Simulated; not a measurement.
# Co$_{2}$Si: computed property card

Co₂Si:
```yaml
crystal:
  lattice:
    - [4.80667, 0.00000, 0.00000]
    - [0.00000, 3.67122, 0.00000]
    - [0.00000, 0.00000, 6.97012]
  atoms:
    - { symbol: Co, position: [0.82669, 0.75000, 0.56502] }
    - { symbol: Co, position: [0.17331, 0.25000, 0.43498] }
    - { symbol: Co, position: [0.67331, 0.25000, 0.06502] }
    - { symbol: Co, position: [0.32669, 0.75000, 0.93498] }
    - { symbol: Co, position: [0.53793, 0.25000, 0.71894] }
    - { symbol: Co, position: [0.46207, 0.75000, 0.28106] }
    - { symbol: Co, position: [0.96207, 0.75000, 0.21894] }
    - { symbol: Co, position: [0.03793, 0.25000, 0.78106] }
    - { symbol: Si, position: [0.19960, 0.25000, 0.10503] }
    - { symbol: Si, position: [0.80040, 0.75000, 0.89497] }
    - { symbol: Si, position: [0.30040, 0.75000, 0.60503] }
    - { symbol: Si, position: [0.69960, 0.25000, 0.39497] }
```
The run is spin-polarised; directions of the spins, atom by atom: 0 0 0 0 ↑ ↑ ↑ ↑ 0 0 0 0.

Space group Pnma (No. 62); conventional cell a = 4.807 Å, b = 3.671 Å, c = 6.970 Å, α = β = γ = 90.00°.

Method: PBEsol in a plane-wave PAW code. The cell and atoms are relaxed at this level. Other levels are named where they apply.

Cell and energy:

```
Quantity                                                      Result
-----------------------------------------------------  -------------
Volume per atom                                             10.25 Å³
Density                                                   7.88 g/cm³
Formation energy from the elements (no fitted shifts)  -0.54 eV/atom
```

Electronic structure:

```
Item                                                                         Value
------------------------------------  --------------------------------------------
Electronic character                                             metallic (no gap)
Density of states at the Fermi level  0.85 states/eV per atom (mean over ±0.08 eV)
```

Magnetism:

```
Quantity                  Result
--------------  ----------------
Magnetic order     ferromagnetic
Net moment      0.14 μB per atom
```

Mechanics:

```
Property                              Value
----------------------------------  -------
Bulk modulus (Birch–Murnaghan fit)  249 GPa
Pressure derivative B′                  5.0
```

Measured values beside these (the calculation is for a static lattice, so differences also hold thermal and zero-point effects unless the basis says static lattice):

```tsv
quantity	measured	PBEsol	basis and source
ΔH_f (eV/atom)	-0.39	-0.54	room temperature; 298 K; as given in Amanda Wang, Ryan Kingsbury, Matthew McDermott et al., Scientific Reports (2021), doi:10.1038/s41598-021-94550-5
```

Symmetry was held in the PBEsol relaxation. The final state is ferromagnetic, the only order run, not a proven ground state. The references are the lowest solids computed at this level, not always the standard phases.

Potentials: the later of the program's two PAW sets.
